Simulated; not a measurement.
Rock-salt ScN was calculated with LDA (plane waves, PAW).

Run with plane-wave cutoff 520 eV, 14×14×14 k mesh, Fermi–Dirac smearing 0.01 eV, scalar-relativistic PAW data made under PBE.

Energies at three volumes about the minimum:

```json
[
 {"V (Å³/atom)": "10.633", "E − E_lowest (meV/atom)": "3.17"},
 {"V (Å³/atom)": "10.850", "E − E_lowest (meV/atom)": "0.00"},
 {"V (Å³/atom)": "11.067", "E − E_lowest (meV/atom)": "3.00"}
]
```

Task: Fit a parabola by hand: where is the minimum, what lattice constant follows, and what is the bulk modulus?

Result: Slopes: (0.00 − 3.17)/(10.850 − 10.633) = -14.608 and (3.00 − 0.00)/(11.067 − 10.850) = 13.825 meV/Å³. Curvature E″ = 2 × (13.825 − (-14.608))/(11.067 − 10.633) = 131.028 meV/Å⁶. From the middle of the first interval, the slope vanishes at V0 = 10.7415 − (-14.608)/131.028 = 10.853 Å³/atom. B = V0 E″ = 10.853 × 131.028 meV/Å³ × 0.1602 GPa per meV/Å³ = 228 GPa. With 8 atoms in the cube, a = (8 × 10.853)^(1/3) = 4.428 Å. The full Birch–Murnaghan fit to all volumes gives V0 = 10.849 Å³/atom and B0 = 228 GPa.

Measured, for comparison: lattice constant a 4.501 Å (room temperature, no zero-point or thermal correction, sources range from 4.500 to 4.520; as tabulated in Ekuma et al. (2012), arXiv:1206.4277).

Note: this level leaves the solid without a gap, although one is measured.
